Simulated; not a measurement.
**SiP2H (quartet): one geometry, many settings at a displaced geometry (v2)**

Aim: run SiP2H (quartet) at one geometry under a spread of methods and options, and see what each costs and gives.

Method: the settings change from run to run; program: unnamed code, Gaussian basis.

25 further runs of the same task are left out: 11 that didn't finish, 14 set aside as unsound or not needed.

## Step 1: The system

The geometry is a PBE0/def2-TZVP stationary point (not a proven minimum) with its atoms shifted at random (size 0.100 Å).

4 atoms, charge 0, spin multiplicity 4.

Atoms are counted from 1 here; the program's logs count them from 0.

Bond lengths: P1–Si2 2.118 Å, P1–H4 1.384 Å, Si2–P3 2.227 Å. Angles: Si2–P1–H4 99.2°, P1–Si2–P3 109.0°.

## Step 2: MP2 on UHF/cc-pVDZ

Contents of in.yaml:

```yaml
crystal:
  periodic: [false, false, false]
  atoms:
    - {symbol: P, position_ang: [0.080945, -0.433158, 1.707094]}
    - {symbol: Si, position_ang: [-0.083929, 0.856717, 0.035593]}
    - {symbol: P, position_ang: [-0.007309, -0.360322, -1.827828]}
    - {symbol: H, position_ang: [0.075800, 0.511671, 2.718343]}
basis:
  gaussian: {orbitals: cc-pVDZ}
magnetization: {spin_polarized: true, initial_magnetization: 3}
correlation: {method: mp2, electrons: outside_noble_gas}
```

Started as:

```sh
$ dft run in.yaml --threads 1 --pin off --events-out ev --progress --plain --max-ram 2393MiB
```

Output:

```text
Functional definition: HF
  name "HF"
  cite "Fock, Z. Phys. 61, 126 (1930) doi:10.1007/BF01340294"
  parent pbe
  exchange = exact_x
  correlation = 0
615 factors; integrals over basis functions are off by at most 1.1e-3 eV
mean field evaluation 1: about -26418.3542 eV, gradient 8.8e0 eV
mean field evaluation 2: about -26418.3860 eV, gradient 8.9e0 eV
mean field evaluation 4: about -26419.8265 eV, gradient 2.7e0 eV
mean field evaluation 8: about -26420.1011 eV, gradient 3.9e-1 eV
mean field evaluation 16: about -26420.1195 eV, gradient 2.5e-6 eV
mean field evaluation 32: about -26420.0594 eV, gradient 3.6e-1 eV
mean field evaluation 64: about -26420.0899 eV, gradient 3.8e-1 eV
mean field evaluation 96: about -26419.6798 eV, gradient 8.9e-1 eV
mean field -26420.11947208 eV, -970.9214823988 hartree, gradient 2.0e-6 eV, S^2 4.110845; 9 other end points of the search recorded, 0 dependent functions left out
15 core orbitals not correlated: weight in the atoms' cores, before any rotation towards them, 1.000 or more for the frozen orbitals, at most 0.000 for the correlated occupied ones
reference -26420.11947208 eV, -970.9214823988 hartree; 9, 6 occupied and 35, 38 virtual orbitals, 615 factors
second order -6.86174899 eV of doubles, -0.00000000 eV of singles
Total energy: -26426.98122107 eV, -971.1736470230 hartree
```

Wall time 2.7 s (1 thread of Arm Neoverse V2, shared host).

From the report: ⟨S²⟩ of the determinant 4.111 (pure quartet: 3.75).

## Step 3: BCCD(T) on UHF/6-31G*

Changes to in.yaml since step 2:

```diff
@@ -8,4 +8,4 @@
 basis:
-  gaussian: {orbitals: cc-pVDZ}
+  gaussian: {orbitals: "6-31G*"}
 magnetization: {spin_polarized: true, initial_magnetization: 3}
-correlation: {method: mp2, electrons: outside_noble_gas}
+correlation: {method: bccd_t, electrons: outside_noble_gas}
```

Launched as before.

Output, cut to the lines that bear on the results:

```text
Functional definition: HF
  name "HF"
  cite "Fock, Z. Phys. 61, 126 (1930) doi:10.1007/BF01340294"
  parent pbe
[...]
528 factors; integrals over basis functions are off by at most 7.6e-4 eV
[...]
mean field -26418.53695764 eV, -970.8633260656 hartree, gradient 1.9e-6 eV, S^2 4.123152; 22 other end points of the search recorded, 0 dependent functions left out
determinant -26418.53695764 eV, -970.8633260656 hartree, with singles and doubles -26426.14526526 eV, -971.1429262138 hartree
determinant -26418.28483367 eV, -970.8540606808 hartree, with singles and doubles -26426.00844280 eV, -971.1378980810 hartree
determinant -26417.89551603 eV, -970.8397535213 hartree, with singles and doubles -26425.26034565 eV, -971.1104060177 hartree
determinant -26417.56971087 eV, -970.8277804026 hartree, with singles and doubles -26425.50823635 eV, -971.1195158330 hartree
[...]
determinant -26418.53695764 eV, -970.8633260656 hartree, with singles and doubles -26426.16339368 eV, -971.1435924210 hartree
determinant -26418.28483367 eV, -970.8540606808 hartree, with singles and doubles -26426.07031670 eV, -971.1401719050 hartree
determinant -26417.55830791 eV, -970.8273613517 hartree, with singles and doubles -26425.95287284 eV, -971.1358559228 hartree
15 core orbitals not correlated: weight in the atoms' cores, before any rotation towards them, 1.000 or more for the frozen orbitals, at most 0.000 for the correlated occupied ones
reference -26418.53695764 eV, -970.8633260656 hartree; 9, 6 occupied and 35, 38 virtual orbitals, 528 factors
second order -6.16318859 eV of doubles, -0.00000000 eV of singles
cycle   1  -7.60402118 eV  change    2.2e-2 eV  update   3.6e-2
[...]
cycle  18  -7.59326366 eV  change   -6.5e-6 eV  update   1.2e-5
perturbative correction -0.42738827 eV, -0.0157062292 hartree
Total energy: -26426.55760956 eV, -971.1580795873 hartree
```

Run time: 21 s. Hardware: 1 thread of Arm Neoverse V2, shared host.

From the report: ⟨S²⟩ of the determinant 4.123 (pure quartet: 3.75); correlation -8.0207 eV; largest double amplitude 0.13.

## Step 4: CCSD on UHF/cc-pVDZ

Changes to in.yaml since step 3:

```diff
@@ -8,4 +8,5 @@
 basis:
-  gaussian: {orbitals: "6-31G*"}
+  gaussian: {orbitals: cc-pVDZ}
 magnetization: {spin_polarized: true, initial_magnetization: 3}
-correlation: {method: bccd_t, electrons: outside_noble_gas}
+correlation: {method: ccsd, electrons: outside_noble_gas, diis_vectors: 4}
+accuracy: high
```

Launched as before.

Output, cut to the lines that bear on the results:

```text
Functional definition: HF
  name "HF"
  cite "Fock, Z. Phys. 61, 126 (1930) doi:10.1007/BF01340294"
  parent pbe
[...]
1259 factors; integrals over basis functions are off by at most 3.2e-9 eV
[...]
mean field -26420.11955397 eV, -970.9214854082 hartree, gradient 1.7e-8 eV, S^2 4.110846; 18 other end points of the search recorded, 0 dependent functions left out
determinant -26420.11955397 eV, -970.9214854082 hartree, with singles and doubles -26428.44610722 eV, -971.2274805962 hartree
determinant -26419.83098267 eV, -970.9108806084 hartree, with singles and doubles -26428.32708432 eV, -971.2231065852 hartree
determinant -26419.82417560 eV, -970.9106304533 hartree, with singles and doubles -26428.38316950 eV, -971.2251676775 hartree
determinant -26419.47118255 eV, -970.8976581980 hartree, with singles and doubles -26427.59146513 eV, -971.1960730787 hartree
[...]
determinant -26417.30937276 eV, -970.8182131537 hartree, with singles and doubles -26426.41043357 eV, -971.1526709693 hartree
determinant -26420.11955397 eV, -970.9214854082 hartree, with singles and doubles -26428.45959495 eV, -971.2279762611 hartree
determinant -26419.83098267 eV, -970.9108806084 hartree, with singles and doubles -26428.37502451 eV, -971.2248683546 hartree
determinant -26419.82417560 eV, -970.9106304533 hartree, with singles and doubles -26428.40839209 eV, -971.2260945908 hartree
15 core orbitals not correlated: weight in the atoms' cores, before any rotation towards them, 1.000 or more for the frozen orbitals, at most 0.000 for the correlated occupied ones
reference -26420.11955397 eV, -970.9214854082 hartree; 9, 6 occupied and 35, 38 virtual orbitals, 1259 factors
second order -6.86176793 eV of doubles, -0.00000000 eV of singles
cycle   1  -8.34004328 eV  change   -2.3e-6 eV  update   3.0e-6
[...]
cycle  21  -8.34004330 eV  change   4.9e-10 eV  update  5.0e-10
Total energy: -26428.45959726 eV, -971.2279763462 hartree
```

It took 37 s on 1 thread of Arm Neoverse V2, shared host.

From the report: ⟨S²⟩ of the determinant 4.111 (pure quartet: 3.75); correlation -8.3400 eV; T1 0.051; largest double amplitude 0.12.

## Step 5: MP2 on ROHF/6-31G

Changes to in.yaml since step 4:

```diff
@@ -8,5 +8,4 @@
 basis:
-  gaussian: {orbitals: cc-pVDZ}
-magnetization: {spin_polarized: true, initial_magnetization: 3}
-correlation: {method: ccsd, electrons: outside_noble_gas, diis_vectors: 4}
-accuracy: high
+  gaussian: {orbitals: 6-31G}
+magnetization: {spin_polarized: false, initial_magnetization: 3}
+correlation: {method: mp2, electrons: valence}
```

Launched as before.

Output, cut to the lines that bear on the results:

```text
Functional definition: HF
  name "HF"
  cite "Fock, Z. Phys. 61, 126 (1930) doi:10.1007/BF01340294"
  parent pbe
[...]
452 factors; integrals over basis functions are off by at most 2.3e-4 eV
[...]
mean field -26415.93624333 eV, -970.7677515775 hartree, gradient 8.8e-6 eV, S^2 3.750000; 6 other end points of the search recorded, 0 dependent functions left out
[...]
15 core orbitals not correlated: weight in the atoms' cores, before any rotation towards them, 1.000 or more for the frozen orbitals, at most 0.000 for the correlated occupied ones
reference -26415.93624333 eV, -970.7677515775 hartree; 9, 6 occupied and 17, 20 virtual orbitals, 452 factors
second order -3.59758183 eV of doubles, -0.06237070 eV of singles
Total energy: -26419.59619585 eV, -970.9022523521 hartree
```

Wall time 1.6 s (1 thread of Arm Neoverse V2, shared host).

## Step 6: HF/6-31G

Changes to in.yaml since step 5:

```diff
@@ -9,3 +9,4 @@
   gaussian: {orbitals: 6-31G}
-magnetization: {spin_polarized: false, initial_magnetization: 3}
-correlation: {method: mp2, electrons: valence}
+magnetization: {spin_polarized: true, initial_magnetization: 3}
+hamiltonian: {xc: hf}
+output: {orbitals: {seedname: orbitals}}
```

Same command.

Output:

```text
Functional definition: HF
  name "HF"
  cite "Fock, Z. Phys. 61, 126 (1930) doi:10.1007/BF01340294"
  parent pbe
  exchange = exact_x
  correlation = 0
452 factors; integrals over basis functions are off by at most 2.3e-4 eV
mean field evaluation 1: about -26414.7549 eV, gradient 8.4e0 eV
mean field evaluation 2: about -26414.7607 eV, gradient 8.4e0 eV
mean field evaluation 4: about -26416.0651 eV, gradient 2.3e0 eV
mean field evaluation 8: about -26416.3322 eV, gradient 2.4e-1 eV
mean field evaluation 16: about -26416.3384 eV, gradient 9.2e-6 eV
mean field evaluation 32: about -26416.0118 eV, gradient 9.0e-1 eV
mean field evaluation 64: about -26416.3290 eV, gradient 3.1e-1 eV
mean field evaluation 96: about -26415.4388 eV, gradient 3.7e-1 eV
mean field evaluation 128: about -26416.3383 eV, gradient 1.3e-2 eV
mean field -26416.33837261 eV, -970.7825295561 hartree, gradient 9.3e-6 eV, S^2 4.134340; 4 other end points of the search recorded, 0 dependent functions left out
reference -26416.33837261 eV, -970.7825295561 hartree; 24, 21 occupied and 17, 20 virtual orbitals, 452 factors
Total energy: -26416.33837261 eV, -970.7825295561 hartree
```

Wall time 1.1 s (1 thread of Arm Neoverse V2, shared host).

From the report: ⟨S²⟩ of the determinant 4.134 (pure quartet: 3.75).

## Step 7: BCCD(T) on ROHF/cc-pVDZ

Changes to in.yaml since step 6:

```diff
@@ -8,5 +8,5 @@
 basis:
-  gaussian: {orbitals: 6-31G}
-magnetization: {spin_polarized: true, initial_magnetization: 3}
-hamiltonian: {xc: hf}
-output: {orbitals: {seedname: orbitals}}
+  gaussian: {orbitals: cc-pVDZ}
+magnetization: {spin_polarized: false, initial_magnetization: 3}
+correlation: {method: bccd_t, electrons: valence}
+accuracy: high
```

Launched as before.

Output, cut to the lines that bear on the results:

```text
Functional definition: HF
  name "HF"
  cite "Fock, Z. Phys. 61, 126 (1930) doi:10.1007/BF01340294"
  parent pbe
[...]
1259 factors; integrals over basis functions are off by at most 3.2e-9 eV
[...]
mean field -26419.65627701 eV, -970.9044602939 hartree, gradient 3.3e-8 eV, S^2 3.750000; 12 other end points of the search recorded, 0 dependent functions left out
[...]
determinant -26419.65627701 eV, -970.9044602939 hartree, with singles and doubles -26428.42287660 eV, -971.2266268867 hartree
determinant -26419.20808095 eV, -970.8879893924 hartree, with singles and doubles -26427.60254254 eV, -971.1964801660 hartree
determinant -26417.40384967 eV, -970.8216851159 hartree, with singles and doubles -26426.57388185 eV, -971.1586775829 hartree
determinant -26416.89480218 eV, -970.8029779656 hartree, with singles and doubles -26425.84378937 eV, -971.1318471791 hartree
determinant -26416.81432952 eV, -970.8000206501 hartree, with singles and doubles -26425.37548287 eV, -971.1146372328 hartree
determinant -26416.60472172 eV, -970.7923177056 hartree, with singles and doubles -26425.64252009 eV, -971.1244506695 hartree
15 core orbitals not correlated: weight in the atoms' cores, before any rotation towards them, 1.000 or more for the frozen orbitals, at most 0.000 for the correlated occupied ones
reference -26419.65627701 eV, -970.9044602939 hartree; 9, 6 occupied and 35, 38 virtual orbitals, 1259 factors
second order -7.44254743 eV of doubles, -0.12417284 eV of singles
cycle   1  -8.75622813 eV  change    1.0e-2 eV  update   3.5e-2
[...]
cycle  36  -8.76907499 eV  change  -5.2e-10 eV  update   1.4e-9
perturbative correction -0.45334129 eV, -0.0166599852 hartree
Total energy: -26428.87869329 eV, -971.2433778410 hartree
```

Wall time 25 s (1 thread of Arm Neoverse V2, shared host); peak memory 0.32 GiB.

From the report: correlation -9.2224 eV; largest double amplitude 0.12.

## Step 8: BCCD(T) on UHF/STO-3G

Changes to in.yaml since step 7:

```diff
@@ -8,5 +8,4 @@
 basis:
-  gaussian: {orbitals: cc-pVDZ}
-magnetization: {spin_polarized: false, initial_magnetization: 3}
-correlation: {method: bccd_t, electrons: valence}
-accuracy: high
+  gaussian: {orbitals: STO-3G}
+magnetization: {spin_polarized: true, initial_magnetization: 3}
+correlation: {method: bccd_t, electrons: outside_noble_gas}
```

Launched as before.

Output, cut to the lines that bear on the results:

```text
Functional definition: HF
  name "HF"
  cite "Fock, Z. Phys. 61, 126 (1930) doi:10.1007/BF01340294"
  parent pbe
[...]
299 factors; integrals over basis functions are off by at most 1.5e-5 eV
[...]
mean field -26120.34254928 eV, -959.9048836821 hartree, gradient 2.5e-6 eV, S^2 4.291415; 21 other end points of the search recorded, 0 dependent functions left out
determinant -26120.34254928 eV, -959.9048836821 hartree, with singles and doubles -26123.00122015 eV, -960.0025880342 hartree
determinant -26120.29917984 eV, -959.9032898846 hartree, with singles and doubles -26123.01471477 eV, -960.0030839524 hartree
determinant -26120.29687200 eV, -959.9032050728 hartree, with singles and doubles -26123.06010369 eV, -960.0047519645 hartree
determinant -26120.15529343 eV, -959.8980021564 hartree, with singles and doubles -26122.92577405 eV, -959.9998154411 hartree
[...]
determinant -26120.29687200 eV, -959.9032050728 hartree, with singles and doubles -26123.10994622 eV, -960.0065836438 hartree
determinant -26120.15529343 eV, -959.8980021564 hartree, with singles and doubles -26123.09057159 eV, -960.0058716391 hartree
determinant -26118.48918821 eV, -959.8367739189 hartree, with singles and doubles -26123.01726869 eV, -960.0031778071 hartree
15 core orbitals not correlated: weight in the atoms' cores, before any rotation towards them, 1.000 or more for the frozen orbitals, at most 0.000 for the correlated occupied ones
reference -26120.29687200 eV, -959.9032050728 hartree; 9, 6 occupied and 4, 7 virtual orbitals, 299 factors
second order -1.53850775 eV of doubles, -0.00000000 eV of singles
cycle   1  -2.91598151 eV  change   -1.0e-1 eV  update   8.9e-2
[...]
cycle  19  -2.76773461 eV  change    1.6e-6 eV  update   7.6e-6
perturbative correction -0.11683393 eV, -0.0042935676 hartree
Total energy: -26123.18144053 eV, -960.0092110113 hartree
```

It took 3.2 s on 1 thread of Arm Neoverse V2, shared host.

From the report: ⟨S²⟩ of the determinant 4.365 (pure quartet: 3.75); correlation -2.8846 eV; largest double amplitude 0.19. The determinant is far from a pure spin state, so its energy mixes those of several spin states (harmless only where they are near-degenerate, as at dissociation).

## Step 9: BCCD(T) on UHF/STO-3G

Changes to in.yaml since step 8:

```diff
@@ -10,2 +10,4 @@
 magnetization: {spin_polarized: true, initial_magnetization: 3}
-correlation: {method: bccd_t, electrons: outside_noble_gas}
+correlation: {method: bccd_t, electrons: valence, diis_vectors: 1}
+accuracy: high
+scf: {lower_state_search: full}
```

Launched as before.

Output, cut to the lines that bear on the results:

```text
Functional definition: HF
  name "HF"
  cite "Fock, Z. Phys. 61, 126 (1930) doi:10.1007/BF01340294"
  parent pbe
[...]
507 factors; integrals over basis functions are off by at most 8.5e-9 eV
[...]
mean field -26120.34263168 eV, -959.9048867099 hartree, gradient 2.0e-8 eV, S^2 4.291416; 24 other end points of the search recorded, 0 dependent functions left out
determinant -26120.34263168 eV, -959.9048867099 hartree, with singles and doubles -26123.00128367 eV, -960.0025903685 hartree
determinant -26120.29926149 eV, -959.9032928850 hartree, with singles and doubles -26123.01477569 eV, -960.0030861913 hartree
determinant -26120.29695206 eV, -959.9032080150 hartree, with singles and doubles -26123.06017995 eV, -960.0047547671 hartree
determinant -26120.15537082 eV, -959.8980050005 hartree, with singles and doubles -26122.92585065 eV, -959.9998182562 hartree
[...]
determinant -26120.29695206 eV, -959.9032080150 hartree, with singles and doubles -26123.11002506 eV, -960.0065865409 hartree
determinant -26120.15537082 eV, -959.8980050005 hartree, with singles and doubles -26123.09064688 eV, -960.0058744061 hartree
determinant -26118.48926694 eV, -959.8367768121 hartree, with singles and doubles -26123.01734817 eV, -960.0031807282 hartree
15 core orbitals not correlated: weight in the atoms' cores, before any rotation towards them, 1.000 or more for the frozen orbitals, at most 0.000 for the correlated occupied ones
reference -26120.29695206 eV, -959.9032080150 hartree; 9, 6 occupied and 4, 7 virtual orbitals, 507 factors
second order -1.53850635 eV of doubles, -0.00000000 eV of singles
cycle   1  -2.91597937 eV  change   -1.0e-1 eV  update   8.9e-2
[...]
cycle  72  -2.76773607 eV  change  -4.5e-10 eV  update  8.6e-10
perturbative correction -0.11683310 eV, -0.0042935373 hartree
Total energy: -26123.18152123 eV, -960.0092139767 hartree
```

Run time: 5.5 s. Hardware: 1 thread of Arm Neoverse V2, shared host.

From the report: ⟨S²⟩ of the determinant 4.365 (pure quartet: 3.75); correlation -2.8846 eV; largest double amplitude 0.19. The determinant is far from a pure spin state, so its energy mixes those of several spin states (harmless only where they are near-degenerate, as at dissociation).

## Step 10: HF/cc-pVDZ

Contents of in.yaml:

```yaml
crystal:
  periodic: [false, false, false]
  atoms:
    - {symbol: P, position_ang: [0.080945, -0.433158, 1.707094]}
    - {symbol: Si, position_ang: [-0.083929, 0.856717, 0.035593]}
    - {symbol: P, position_ang: [-0.007309, -0.360322, -1.827828]}
    - {symbol: H, position_ang: [0.075800, 0.511671, 2.718343]}
basis:
  gaussian: {orbitals: cc-pVDZ, point_charges: [{charge: -1.00, position_ang: [2.616, -0.731, -0.895]}]}
magnetization: {spin_polarized: false, initial_magnetization: 3}
hamiltonian: {xc: hf}
output: {orbitals: {seedname: orbitals}}
```

The command is unchanged.

Output:

```text
Functional definition: HF
  name "HF"
  cite "Fock, Z. Phys. 61, 126 (1930) doi:10.1007/BF01340294"
  parent pbe
  exchange = exact_x
  correlation = 0
615 factors; integrals over basis functions are off by at most 1.1e-3 eV
mean field evaluation 1: about -26418.1979 eV, gradient 1.4e1 eV
mean field evaluation 2: about -26418.2293 eV, gradient 1.4e1 eV
mean field evaluation 4: about -26419.9434 eV, gradient 3.9e0 eV
mean field evaluation 8: about -26420.2097 eV, gradient 2.5e-1 eV
mean field evaluation 16: about -26418.1033 eV, gradient 1.5e1 eV
mean field evaluation 32: about -26419.6302 eV, gradient 3.8e0 eV
mean field evaluation 64: about -26419.8743 eV, gradient 3.9e-1 eV
mean field evaluation 96: about -26418.2511 eV, gradient 5.8e0 eV
mean field evaluation 128: about -26407.0677 eV, gradient 3.1e1 eV
mean field -26420.21154031 eV, -970.9248658438 hartree, gradient 4.3e-5 eV, S^2 3.750000; 1 other end points of the search recorded, 0 dependent functions left out
reference -26420.21154031 eV, -970.9248658438 hartree; 24, 21 occupied and 35, 38 virtual orbitals, 615 factors
Total energy: -26420.21154031 eV, -970.9248658438 hartree
```

Wall time 1.8 s (1 thread of Arm Neoverse V2, shared host).

## Step 11: The runs in one table

| level | correlated | functions | energy (eV) | time |
| --- | --- | --- | --- | --- |
| MP2 on UHF/cc-pVDZ | outside noble gas | 59 | -26426.9812 | 2.7 s |
| BCCD(T) on UHF/6-31G* | outside noble gas | 59 | -26426.5576 | 21 s |
| CCSD on UHF/cc-pVDZ | outside noble gas | 59 | -26428.4596 | 37 s |
| MP2 on ROHF/6-31G | valence | 41 | -26419.5962 | 1.6 s |
| HF/6-31G |  | 41 | -26416.3384 | 1.1 s |
| BCCD(T) on ROHF/cc-pVDZ | valence | 59 | -26428.8787 | 25 s |
| BCCD(T) on UHF/STO-3G | outside noble gas | 28 | -26123.1814 | 3.2 s |
| BCCD(T) on UHF/STO-3G | valence | 28 | -26123.1815 | 5.5 s |
| HF/cc-pVDZ (beside a point charge) |  | 59 | -26420.2115 | 1.8 s |

## Step 12: Outcome

```
quantity                      value
    runs                          9
quickest            HF/6-31G, 1.1 s
 slowest  CCSD on UHF/cc-pVDZ, 37 s
```

**Reading.** Total energies in different bases, with other cores or another treatment of relativity can't be set against each other. CCSD on UHF/cc-pVDZ took 33 times as long as HF/6-31G; the jobs differ in more than the method.
